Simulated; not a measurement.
# Si₂ (triplet): the correlation ladder at distance Si1–Si2 = 4.201 Å, cc-pVDZ, part 2 of 2

Gaussian basis; cc-pVDZ, core rule «outside noble gas», up to 10 orbitals frozen. Earlier steps stand in the parts before.

## Step 9: CASSCF and MRCISD+Q, 4 electrons in 4 orbitals

in.yaml reads:

```yaml
crystal:
  periodic: [false, false, false]
  atoms:
    - {symbol: Si, position_ang: [0.000000, 0.000000, 0.000000]}
    - {symbol: Si, position_ang: [0.000000, 0.000000, 4.201000]}
basis:
  gaussian: {orbitals: cc-pVDZ}
magnetization: {spin_polarized: false, initial_magnetization: 2}
correlation: {method: fic_mrcisd_q, electrons: outside_noble_gas, active_space: {window: {electrons: 4, orbitals: 4}}}
```

Run with:

```console
> dft run in.yaml --threads 1 --pin off --events-out ev --progress --plain --max-ram 2393MiB
```

The program printed:

```text
Functional definition: HF
  name "HF"
  cite "Fock, Z. Phys. 61, 126 (1930) doi:10.1007/BF01340294"
  parent pbe
  exchange = exact_x
  correlation = 0
372 factors; integrals over basis functions are off by at most 2.1e-4 eV
mean field evaluation 1: about -15715.6758 eV, gradient 3.1e0 eV
mean field evaluation 2: about -15715.6973 eV, gradient 3.1e0 eV
mean field evaluation 4: about -15715.8142 eV, gradient 3.3e-1 eV
mean field evaluation 8: about -15715.8160 eV, gradient 3.4e-2 eV
mean field evaluation 16: about -15715.8160 eV, gradient 1.3e-4 eV
mean field evaluation 32: about -15715.8160 eV, gradient 7.3e-3 eV
mean field evaluation 64: about -15716.5103 eV, gradient 2.3e-6 eV
mean field evaluation 96: about -15717.8430 eV, gradient 6.0e-2 eV
mean field evaluation 128: about -15718.2895 eV, gradient 2.5e-5 eV
mean field evaluation 160: about -15716.6221 eV, gradient 7.9e-1 eV
mean field evaluation 192: about -15717.6838 eV, gradient 1.2e0 eV
mean field evaluation 224: about -15718.3285 eV, gradient 1.4e0 eV
mean field evaluation 256: about -15718.2846 eV, gradient 1.5e-1 eV
mean field evaluation 288: about -15718.2889 eV, gradient 1.3e-1 eV
mean field evaluation 320: about -15715.7392 eV, gradient 3.8e0 eV
mean field evaluation 352: about -15716.2459 eV, gradient 1.9e-1 eV
mean field evaluation 384: about -15716.6071 eV, gradient 2.7e-3 eV
mean field evaluation 416: about -15715.8160 eV, gradient 2.5e-5 eV
mean field -15718.41977069 eV, -577.6412722451 hartree, gradient 2.9e-7 eV, S^2 2.000000; 24 other end points of the search recorded, 0 dependent functions left out
reference -15717.81951298 eV, -577.6192131811 hartree; 15, 13 occupied and 21, 23 virtual orbitals, 372 factors
state -15719.86394810 eV, -577.6943447864 hartree
contracted CI cycle   1: correlation 0.00000000 eV, 0.0000000000 hartree, residual 1.05e1 eV
contracted CI cycle   2: correlation -3.37431355 eV, -0.1240037356 hartree, residual 1.46e0 eV
contracted CI cycle   3: correlation -3.45765352 eV, -0.1270664231 hartree, residual 3.94e-1 eV
contracted CI cycle   4: correlation -3.46334181 eV, -0.1272754639 hartree, residual 9.74e-2 eV
contracted CI cycle   5: correlation -3.46364474 eV, -0.1272865964 hartree, residual 2.66e-2 eV
contracted CI cycle   6: correlation -3.46368135 eV, -0.1272879419 hartree, residual 1.52e-2 eV
contracted CI cycle   7: correlation -3.46369914 eV, -0.1272885957 hartree, residual 1.31e-2 eV
contracted CI cycle   8: correlation -3.46370584 eV, -0.1272888417 hartree, residual 4.67e-3 eV
contracted CI cycle   9: correlation -3.46370659 eV, -0.1272888694 hartree, residual 1.90e-3 eV
contracted CI cycle  10: correlation -3.46370676 eV, -0.1272888756 hartree, residual 1.14e-3 eV
state -15719.86394810 eV, -577.6943447864 hartree; corrected -15723.74150879 eV, -577.8368425131 hartree
state -15719.85165495 eV, -577.6938930212 hartree
contracted CI cycle   1: correlation 0.00000000 eV, 0.0000000000 hartree, residual 1.05e1 eV
contracted CI cycle   2: correlation -3.38146758 eV, -0.1242666414 hartree, residual 1.49e0 eV
contracted CI cycle   3: correlation -3.46721172 eV, -0.1274176806 hartree, residual 4.02e-1 eV
contracted CI cycle   4: correlation -3.47305654 eV, -0.1276324739 hartree, residual 1.01e-1 eV
contracted CI cycle   5: correlation -3.47336029 eV, -0.1276436363 hartree, residual 2.42e-2 eV
contracted CI cycle   6: correlation -3.47337907 eV, -0.1276443264 hartree, residual 7.17e-3 eV
contracted CI cycle   7: correlation -3.47338146 eV, -0.1276444145 hartree, residual 4.03e-3 eV
contracted CI cycle   8: correlation -3.47338288 eV, -0.1276444665 hartree, residual 3.11e-3 eV
contracted CI cycle   9: correlation -3.47338328 eV, -0.1276444811 hartree, residual 1.40e-3 eV
state -15719.85165495 eV, -577.6938930212 hartree; corrected -15723.74089415 eV, -577.8368199255 hartree
state -15719.86394810 eV, -577.6943447864 hartree; corrected -15723.74150879 eV, -577.8368425131 hartree
Total energy: -15723.74150879 eV, -577.8368425131 hartree
```

Run time: 10 s. Hardware: 1 thread of Arm Neoverse V1, shared host.

From the report: 18 determinants; active occupations 1.05, 1.00, 1.00, 0.95.

## Step 10: CASSCF and NEVPT2, 4 electrons in 4 orbitals

in.yaml: that of step 9 with these lines changed.

```diff
@@ -8,2 +8,2 @@
 magnetization: {spin_polarized: false, initial_magnetization: 2}
-correlation: {method: fic_mrcisd_q, electrons: outside_noble_gas, active_space: {window: {electrons: 4, orbitals: 4}}}
+correlation: {method: sc_nevpt2, electrons: outside_noble_gas, active_space: {window: {electrons: 4, orbitals: 4}}}
```

The command is unchanged.

The program printed, shortened:

```text
Functional definition: HF
  name "HF"
  cite "Fock, Z. Phys. 61, 126 (1930) doi:10.1007/BF01340294"
  parent pbe
[...]
372 factors; integrals over basis functions are off by at most 2.1e-4 eV
[...]
mean field -15718.41977069 eV, -577.6412722451 hartree, gradient 2.9e-7 eV, S^2 2.000000; 24 other end points of the search recorded, 0 dependent functions left out
reference -15717.81951298 eV, -577.6192131811 hartree; 15, 13 occupied and 21, 23 virtual orbitals, 372 factors
state -15719.86394810 eV, -577.6943447864 hartree
state -15719.86394810 eV, -577.6943447864 hartree; corrected -15722.58991866 eV, -577.7945223566 hartree
state -15719.85165495 eV, -577.6938930212 hartree
state -15719.85165495 eV, -577.6938930212 hartree; corrected -15722.58874695 eV, -577.7944792970 hartree
state -15719.86394810 eV, -577.6943447864 hartree; corrected -15722.58991866 eV, -577.7945223566 hartree
Total energy: -15722.58991866 eV, -577.7945223566 hartree
```

Run time: 9.5 s. Hardware: 1 thread of Arm Neoverse V1, shared host.

From the report: 18 determinants; active occupations 1.05, 1.00, 1.00, 0.95.

## Step 11: CASSCF and MRCISD+Q, 8 electrons in 8 orbitals

in.yaml reads:

```yaml
crystal:
  periodic: [false, false, false]
  atoms:
    - {symbol: Si, position_ang: [0.000000, 0.000000, 0.000000]}
    - {symbol: Si, position_ang: [0.000000, 0.000000, 4.201000]}
basis:
  gaussian: {orbitals: cc-pVDZ}
magnetization: {spin_polarized: false, initial_magnetization: 2}
correlation: {method: fic_mrcisd_q, electrons: outside_noble_gas, active_space: {window: {electrons: 8, orbitals: 8}, shells: [{species: Si, l: s, shell: 3}, {species: Si, l: p, shell: 3}]}}
```

The command is unchanged.

The program printed, shortened:

```text
Functional definition: HF
  name "HF"
  cite "Fock, Z. Phys. 61, 126 (1930) doi:10.1007/BF01340294"
  parent pbe
[...]
643 factors; integrals over basis functions are off by at most 1.7e-7 eV
[...]
mean field -15718.41977890 eV, -577.6412725471 hartree, gradient 3.8e-7 eV, S^2 2.000000; 24 other end points of the search recorded, 0 dependent functions left out
[...]
contracted CI cycle   6: correlation -2.81764815 eV, -0.1035466598 hartree, residual 4.10e-3 eV
contracted CI cycle   7: correlation -2.81764863 eV, -0.1035466774 hartree, residual 1.10e-3 eV
contracted CI cycle   8: correlation -2.81764867 eV, -0.1035466786 hartree, residual 3.25e-4 eV
state -15720.59572840 eV, -577.7212372163 hartree; corrected -15723.67527333 eV, -577.8344084049 hartree
Total energy: -15723.67527333 eV, -577.8344084049 hartree
Checks for a lower state left out: starts, orbital_swaps
```

Wall time 8 s (1 thread of Arm Neoverse V1, shared host).

From the report: 1,216 determinants; active occupations 1.96, 1.96, 1.06, 1.00, 1.00, 0.94, 0.04, 0.04.

## Step 12: CASSCF and NEVPT2, 8 electrons in 8 orbitals

in.yaml reads:

```yaml
crystal:
  periodic: [false, false, false]
  atoms:
    - {symbol: Si, position_ang: [0.000000, 0.000000, 0.000000]}
    - {symbol: Si, position_ang: [0.000000, 0.000000, 4.201000]}
basis:
  gaussian: {orbitals: cc-pVDZ}
magnetization: {spin_polarized: false, initial_magnetization: 2}
correlation: {method: sc_nevpt2, electrons: outside_noble_gas, active_space: {window: {electrons: 8, orbitals: 8}, shells: [{species: Si, l: s, shell: 3}, {species: Si, l: p, shell: 3}]}}
```

Launched as before.

The program printed, shortened:

```text
Functional definition: HF
  name "HF"
  cite "Fock, Z. Phys. 61, 126 (1930) doi:10.1007/BF01340294"
  parent pbe
[...]
643 factors; integrals over basis functions are off by at most 1.7e-7 eV
[...]
mean field -15718.41977890 eV, -577.6412725471 hartree, gradient 3.8e-7 eV, S^2 2.000000; 24 other end points of the search recorded, 0 dependent functions left out
reference -15718.41977890 eV, -577.6412725471 hartree; 15, 13 occupied and 21, 23 virtual orbitals, 643 factors
state -15720.59572840 eV, -577.7212372163 hartree
state -15720.59572840 eV, -577.7212372163 hartree; corrected -15722.76937015 eV, -577.8011170773 hartree
Total energy: -15722.76937015 eV, -577.8011170773 hartree
Checks for a lower state left out: starts, orbital_swaps
```

It took 7.5 s on 1 thread of Arm Neoverse V1, shared host.

From the report: 1,216 determinants; active occupations 1.96, 1.96, 1.06, 1.00, 1.00, 0.94, 0.04, 0.04.

## Step 13: Natural occupations

Natural occupations of the CASSCF valence state about the gap (report; correlated orbitals 1 to 8): 1.961, 1.959, 1.057, 1.000, 0.998, 0.943, 0.042, 0.039. The count of effectively unpaired electrons, Σ n²(2 − n)², is 4.01; a single determinant of this spin has 2.

## Step 14: All levels against the top one

No level here is safe as a reference; UCCSDT(Q) serves as a yardstick only. Rows without a time come out of other runs: HF, MP2 and CCSD of CCSD(T), CCSDT of CCSDT(Q), CASSCF and MRCISD of the multireference runs.

Differences are taken before rounding.

```tsv
method	energy from the lowest RHF (kJ/mol)	from UCCSDT(Q) (kJ/mol)	time
UHF	-128.8	+378.4	
RMP2	-260.6	+246.7	
UMP2	-353.7	+153.6	
CISD	-358.3	+149.0	3 s
RCCSD	-467.2	+40.0	
UCCSD	-466.2	+41.1	
RCCSD(T)	-541.1	-33.8	15 s
UCCSD(T)	-479.1	+28.2	20 s
BCCD(T)	-479.5	+27.7	15 s
UCCSDT	-503.7	+3.6	
UCCSDT(Q)	-507.3	0	50 s
CASSCF pair	-139.3	+367.9	
NEVPT2 pair	-402.4	+104.9	9.5 s
MRCISD pair	-473.5	+33.7	
MRCISD+Q pair	-513.5	-6.2	10 s
CASSCF valence	-209.9	+297.3	
NEVPT2 valence	-419.7	+87.6	7.5 s
MRCISD valence	-481.8	+25.5	
MRCISD+Q valence	-507.1	+0.2	8 s
```

Among the levels timed on like hardware and quicker than the yardstick, those that no quicker one beats, quickest first: CISD (3 s, +149.0 kJ/mol); NEVPT2 valence (7.5 s, +87.6 kJ/mol); MRCISD+Q valence (8 s, +0.2 kJ/mol).

Left out of the table: RHF (another determinant or state than the rows shown).

The program flags RCCSD(T), UCCSD(T), BCCD(T), UCCSDT(Q) as in doubt (see the logs), so the zero of the table is itself unsure.

## Step 15: Results

What follows sums up all 2 parts.

| quantity | value |
| --- | --- |
| UCCSDT(Q) below the RHF energy | -5.2575 eV |
| RMP2 from UCCSDT(Q) | +246.7 kJ/mol |
| UMP2 from UCCSDT(Q) | +153.6 kJ/mol |
| RCCSD from UCCSDT(Q) | +40.0 kJ/mol |
| RCCSD(T) from UCCSDT(Q) | -33.8 kJ/mol |
| UCCSD(T) from UCCSDT(Q) | +28.2 kJ/mol |
| NEVPT2 pair from UCCSDT(Q) | +104.9 kJ/mol |
| MRCISD+Q pair from UCCSDT(Q) | -6.2 kJ/mol |
| NEVPT2 valence from UCCSDT(Q) | +87.6 kJ/mol |
| T1 diagnostic | 0.338 |
| effectively unpaired electrons | 4.01 |

In words: RCCSD(T) misses by -33.8 kJ/mol, 6.7 % of the correlation energy. CCSD(T) misses by -33.8 kJ/mol on the restricted determinant and by +28.2 kJ/mol on the unrestricted one; the two need not hold the same state or core. With 4.0 effectively unpaired electrons against 2 the state is strongly multireference. Coupled cluster took another determinant than the lowest Hartree-Fock one. Warnings: spin contamination; coupled cluster took another determinant than the lowest; large T1 diagnostic.
